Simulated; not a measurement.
# C₃H₈S₂: one molecule under many settings, part 2 of 2

Gaussian basis; the settings change from run to run. Earlier steps stand in the parts before.

### 9 B97M-V/6-31++G**

Set apart from the defaults: charge -1, multiplicity 2, restricted open-shell orbitals, a grid of angular degree 23, relativity set to none, high accuracy.

The input, in.yaml:

```yaml
crystal:
  periodic: [false, false, false]
  atoms:
    - {symbol: S, position_ang: [-2.240265, -0.357738, 0.793024]}
    - {symbol: C, position_ang: [-0.504818, -0.788905, 1.101507]}
    - {symbol: C, position_ang: [0.510517, 0.062455, 0.356201]}
    - {symbol: C, position_ang: [0.430698, -0.090689, -1.150212]}
    - {symbol: S, position_ang: [1.650575, 0.894537, -2.053999]}
    - {symbol: H, position_ang: [-2.202044, 0.856345, 1.365610]}
    - {symbol: H, position_ang: [-0.427599, -1.836203, 0.795625]}
    - {symbol: H, position_ang: [-0.320630, -0.759024, 2.176394]}
    - {symbol: H, position_ang: [0.371546, 1.114566, 0.626267]}
    - {symbol: H, position_ang: [1.516107, -0.211283, 0.692548]}
    - {symbol: H, position_ang: [-0.570585, 0.140955, -1.514786]}
    - {symbol: H, position_ang: [0.646141, -1.123495, -1.439064]}
    - {symbol: H, position_ang: [1.140338, 2.098491, -1.749126]}
basis:
  gaussian: {orbitals: "6-31++G**", final_grid: {core_spheres: 8, valence_spheres: 7, degree: 23}}
total_charge: -1
magnetization: {spin_polarized: false, initial_magnetization: 1}
hamiltonian: {xc: {name: B97M-V}, pseudopotentials: {relativity: none}}
accuracy: high
output: {forces: true}
```

Launch:

```console
$ dft run in.yaml --threads 4 --pin off --events-out ev --progress --plain --max-ram 10444MiB
```

The log of the run:

```text
Functional definition: B97M-V
  name "B97M-V"
  cite "Mardirossian & Head-Gordon, J. Chem. Phys. 142, 074111 (2015) doi:10.1063/1.4907719"
  cite "Becke, J. Chem. Phys. 107, 8554 (1997) doi:10.1063/1.475007"
  cite "Vydrov & Van Voorhis, J. Chem. Phys. 133, 244103 (2010) doi:10.1063/1.3521275"
  # Of w^i u^j: cxij and so on, Table III.
  parameter cx00 = 1.000
  parameter cx01 = 1.308
  parameter cx02 = 1.901
  parameter cx10 = 0.416
  parameter cx11 = 3.070
  parameter css00 = 1.000
  parameter css02 = -1.855
  parameter css10 = -5.668
  parameter css32 = -20.497
  parameter css42 = -20.364
  parameter cos00 = 1.000
  parameter cos01 = 1.573
  parameter cos03 = -6.298
  parameter cos10 = 2.535
  parameter cos32 = -6.427
  parameter b = 6.0
  parameter c = 0.01
  gx(w, u) = cx00 + cx01*u + cx02*u^2 + (cx10 + cx11*u)*w
  gss(w, u) = css00 + css02*u^2 + css10*w + (css32*w^3 + css42*w^4)*u^2
  gos(w, u) = cos00 + cos01*u + cos03*u^3 + cos10*w + cos32*w^3*u^2
  exchange = spin_sum(e_x_unif_s*gx(b97_w, b97_u_x))
  correlation = spin_sum(e_c_pw_mod_same_spin*gss(b97_w, b97_u_same))
      + integral(e_c_pw_mod_opposite_spin*gos(b97_w_opposite, b97_u_opposite)) + vv10(b, c)
3291 factors; integrals over basis functions are off by at most 5.2e-9 eV
mean field evaluation 1: about -24899.3028 eV, gradient 5.0e1 eV
mean field evaluation 2: about -24899.2992 eV, gradient 5.0e1 eV
mean field evaluation 4: about -24905.9061 eV, gradient 8.0e0 eV
mean field evaluation 8: about -24906.1539 eV, gradient 1.4e0 eV
mean field evaluation 16: about -24906.1807 eV, gradient 3.1e-5 eV
mean field evaluation 32: about -24905.9774 eV, gradient 1.6e0 eV
mean field evaluation 64: about -24905.1617 eV, gradient 3.9e0 eV
mean field -24906.18067720 eV, -915.2852578715 hartree, gradient 5.1e-8 eV, S^2 0.750000; 10 other end points of the search recorded, 0 dependent functions left out
the calculation of the forces begins
reference -24906.18068468 eV, -915.2852581463 hartree; 30, 29 occupied and 121, 122 virtual orbitals, 3291 factors
Total energy: -24906.18068468 eV, -915.2852581463 hartree
Atom 0 at    -2.240265    -0.357738     0.793024 Å, force    -0.387867    -0.334647    -0.221549 eV/Å
Atom 1 at    -0.504818    -0.788905     1.101507 Å, force     0.218548    -0.094327    -0.116002 eV/Å
Atom 2 at     0.510517     0.062455     0.356201 Å, force    -0.096791     0.063551    -0.006111 eV/Å
Atom 3 at     0.430698    -0.090689    -1.150212 Å, force    -0.211218    -0.227271     0.099689 eV/Å
Atom 4 at     1.650575     0.894537    -2.053999 Å, force     0.526886    -0.160435    -0.337892 eV/Å
Atom 5 at    -2.202044     0.856345     1.365610 Å, force     0.072943     0.336502     0.196729 eV/Å
Atom 6 at    -0.427599    -1.836203     0.795625 Å, force     0.012263     0.051627     0.065766 eV/Å
Atom 7 at    -0.320630    -0.759024     2.176394 Å, force     0.028248     0.026624     0.134521 eV/Å
Atom 8 at     0.371546     1.114566     0.626267 Å, force     0.043274    -0.022836     0.011708 eV/Å
Atom 9 at     1.516107    -0.211283     0.692548 Å, force     0.051860    -0.029386     0.027024 eV/Å
Atom 10 at    -0.570585     0.140955    -1.514786 Å, force     0.014639     0.001653     0.003881 eV/Å
Atom 11 at     0.646141    -1.123495    -1.439064 Å, force    -0.033985     0.079590     0.000313 eV/Å
Atom 12 at     1.140338     2.098491    -1.749126 Å, force    -0.238800     0.309355     0.141922 eV/Å
Dipole moment:     0.084363    -0.010005    -0.339133 e Å
```

It took 24 s on 4 threads of Intel Xeon 6975P-C, shared host; peak memory 0.71 GiB.

Largest force 0.646 eV/Å.

### 10 PBE0/aug-cc-pVTZ

Set apart from the defaults: charge -1, multiplicity 2, a grid of angular degree 23, D3(BJ) with three-body dispersion.

Edit in.yaml of step 9 so:

```diff
@@ -17,7 +17,6 @@
 basis:
-  gaussian: {orbitals: "6-31++G**", final_grid: {core_spheres: 8, valence_spheres: 7, degree: 23}}
+  gaussian: {orbitals: aug-cc-pVTZ, final_grid: {core_spheres: 8, valence_spheres: 7, degree: 23}}
 total_charge: -1
-magnetization: {spin_polarized: false, initial_magnetization: 1}
-hamiltonian: {xc: {name: B97M-V}, pseudopotentials: {relativity: none}}
-accuracy: high
+magnetization: {spin_polarized: true, initial_magnetization: 1}
+hamiltonian: {xc: {name: PBE0}, dispersion: d3bjatm}
 output: {forces: true}
```

The command is unchanged.

The log of the run:

```text
Functional definition: PBE0
  name "PBE0"
  cite "Adamo & Barone, J. Chem. Phys. 110, 6158 (1999) doi:10.1063/1.478522"
  cite "Perdew, Burke & Ernzerhof, Phys. Rev. Lett. 77, 3865 (1996) doi:10.1103/PhysRevLett.77.3865"
  parent pbe
  parameter a = 0.25
  parameter kappa = 0.804
  parameter beta = 0.06672455060314922
  exchange = (1 - a)*pbe_x(kappa = kappa, mu = beta*pi^2/3) + a*exact_x
  correlation = pbe_c(beta = beta)
1823 factors; their error is unknown
mean field evaluation 1: about -24896.7965 eV, gradient 3.3e1 eV
mean field evaluation 2: about -24891.2573 eV, gradient 4.6e1 eV
mean field evaluation 4: about -24902.6244 eV, gradient 1.9e0 eV
mean field evaluation 8: about -24902.6597 eV, gradient 9.5e-2 eV
mean field evaluation 16: about -24902.7202 eV, gradient 6.1e-3 eV
mean field evaluation 32: about -24902.7202 eV, gradient 5.9e-5 eV
mean field evaluation 64: about -24902.1493 eV, gradient 8.9e-1 eV
mean field -24902.72018582 eV, -915.1580871590 hartree, gradient 4.3e-6 eV, S^2 0.750117; 10 other end points of the search recorded, 0 dependent functions left out
the calculation of the forces begins
reference -24902.72022009 eV, -915.1580884182 hartree; 30, 29 occupied and 392, 393 virtual orbitals, 1823 factors
Total energy: -24903.00514261 eV, -915.1685591278 hartree
Atom 0 at    -2.240265    -0.357738     0.793024 Å, force    -0.174367    -0.202819    -0.146247 eV/Å
Atom 1 at    -0.504818    -0.788905     1.101507 Å, force     0.168634    -0.082951    -0.084033 eV/Å
Atom 2 at     0.510517     0.062455     0.356201 Å, force    -0.045061     0.070109    -0.008665 eV/Å
Atom 3 at     0.430698    -0.090689    -1.150212 Å, force    -0.151228    -0.205213     0.098647 eV/Å
Atom 4 at     1.650575     0.894537    -2.053999 Å, force     0.214100    -0.059836    -0.177843 eV/Å
Atom 5 at    -2.202044     0.856345     1.365610 Å, force     0.020046     0.225506     0.123309 eV/Å
Atom 6 at    -0.427599    -1.836203     0.795625 Å, force    -0.001383     0.040018     0.045388 eV/Å
Atom 7 at    -0.320630    -0.759024     2.176394 Å, force     0.005649     0.031429     0.039961 eV/Å
Atom 8 at     0.371546     1.114566     0.626267 Å, force     0.018622    -0.047209    -0.004485 eV/Å
Atom 9 at     1.516107    -0.211283     0.692548 Å, force     0.001202    -0.021435     0.023198 eV/Å
Atom 10 at    -0.570585     0.140955    -1.514786 Å, force     0.042009     0.024222     0.012875 eV/Å
Atom 11 at     0.646141    -1.123495    -1.439064 Å, force    -0.007588     0.051669     0.006713 eV/Å
Atom 12 at     1.140338     2.098491    -1.749126 Å, force    -0.090635     0.176510     0.071181 eV/Å
Dipole moment:    -0.061945    -0.155035    -1.413054 e Å
```

Run time: 52 s. Hardware: 4 threads of Intel Xeon 6975P-C, shared host; peak memory 3.7 GiB.

Largest force 0.305 eV/Å, ⟨S²⟩ 0.750.

### 11 All runs side by side

```
                level  charge  multiplicity  geometry  functions  energy (eV)   time
      revPBE0/cc-pVDZ       1             2   relaxed        118   -24899.457  6.5 s
    SVWN5/aug-cc-pVDZ       0             1   relaxed        195   -24807.570  4.4 s
 r2SCANh/ANO-RCC-VTZP      -1             2    shaken        270   -24970.871  100 s
   r2SCAN/aug-pcseg-2       0             1    shaken        422   -24907.481   10 s
          RPA/pcseg-2       0             1    shaken        270   -24894.805    6 s
B2GP-PLYP/aug-cc-pVDZ       0             1   relaxed        195   -24898.303  3.6 s
     B97/ANO-RCC-VTZP       0             1   relaxed        270   -24971.474   11 s
     B97M-V/6-31++G**      -1             2   relaxed        151   -24906.181   24 s
     PBE0/aug-cc-pVTZ      -1             2   relaxed        422   -24903.005   52 s
```

### 12 Results

The summary covers parts 1 to 2.

```
                                         quantity                         value
                                             runs                             9
                                         quickest  B2GP-PLYP/aug-cc-pVDZ, 3.6 s
                                          slowest   r2SCANh/ANO-RCC-VTZP, 100 s
spread of total energies, same state and geometry                      163.9 eV
```

What this shows: Run time spans a factor of 28, from B2GP-PLYP/aug-cc-pVDZ to r2SCANh/ANO-RCC-VTZP. The jobs differ in tasks and options as well as level. Total energies at one charge and spin differ by 164 eV between levels, so only differences within one level mean anything. Some of these runs are scalar-relativistic and others not, which shifts the totals of all-electron atoms past neon by eV; core potentials, where a basis has them, take the core out of the total altogether. At the PBE0-D4/def2-TZVP geometry and in the same state, runs without warnings or point charges leave forces up to 0.45 eV/Å (B97/ANO-RCC-VTZP), against 16.4 eV/Å where the atoms were moved.
